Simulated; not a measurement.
# Computed properties of TiAl

TiAl:
```xyz
2
Lattice="2.8219 0.0000 0.0000 0.0000 2.8219 0.0000 0.0000 0.0000 4.0773" Properties=species:S:1:pos:R:3 pbc="T T T"
Al     1.4109     1.4109     2.0387
Ti     0.0000     0.0000     0.0000
```

Space group P4/mmm (No. 123), L1₀ or tetragonal B2; conventional cell a = b = 2.8219 Å, c = 4.0773 Å, α = β = γ = 90.00°.

Method: plane-wave PAW PBE. Structure relaxed to zero pressure with the same functional. Other levels are named where they apply.

### Cell and energy

| Quantity | Value |
|---|---|
| Volume per atom | 16.23 Å³ |
| Density | 3.83 g/cm³ |
| Formation energy from the elements (no fitted shifts) | -0.40 eV/atom |

### Electronic structure

| Property | Value |
|---|---|
| Electronic character | metallic (no gap) |
| Density of states at the Fermi level | 0.90 states/eV per atom (mean over ±0.08 eV) |

### Mechanics

| Property | Value |
|---|---|
| Bulk modulus (Birch–Murnaghan fit) | 113 GPa |
| Pressure derivative B′ | 3.9 |
| Elastic constants (relaxed ions, GPa) | C11 = 196, C12 = 59.7, C13 = 84.9, C33 = 169, C44 = 111, C66 = 39.9 |
| Mechanical stability | stable (all eigenvalues of C positive) |
| Hill bulk and shear moduli | 113 and 68.1 GPa |
| Young's modulus | 170 GPa |
| Poisson's ratio | 0.25 |
| Debye temperature from the elastic constants | 551 K |

### Phonons

| Property | Result |
|---|---|
| Highest zone-centre frequency | 301 cm⁻¹ |
| Zone-centre stability | no imaginary mode at Γ |
| Dynamical stability on the path | stable (no imaginary branch) |
| Zero-point energy | 43.7 meV/atom |
| Vibrational entropy at 300 K | 24.6 J/(K·mol of atoms) |

### Charges

| Item | Result |
|---|---|
| Bader charges | Al -0.68, Ti +0.68 e |

Measured values beside these (the calculation is for a static lattice, so differences also hold thermal and zero-point effects unless the basis says static lattice):

```tsv
quantity	measured	PBE	basis and source
c (Å)	4.077	4.077	temperature not stated; as given in Rajendra R. Zope, Y. Mishin, Physical review. B, Condensed matter (2003), arXiv:cond-mat/0306298
ΔH_f (eV/atom)	-0.38	-0.40	temperature not stated; as given in Rajendra R. Zope, Y. Mishin, Physical review. B, Condensed matter (2003), arXiv:cond-mat/0306298
```

The PBE relaxation kept the symmetry of its start. No spin polarisation was allowed. As this level gives no gap, shear constants depend on the k-mesh and smearing (Fermi–Dirac, 0.1 eV here). As this level gives no gap, phonon frequencies hold no LO–TO term and depend on the k-mesh and smearing (Fermi–Dirac, 0.1 eV here). Axis ratios of metals converge slowly with the k-mesh, so a and c are less sure than the volume. The references are the lowest solids computed at this level, not always the standard phases.

Potentials: the later of the program's two PAW sets.
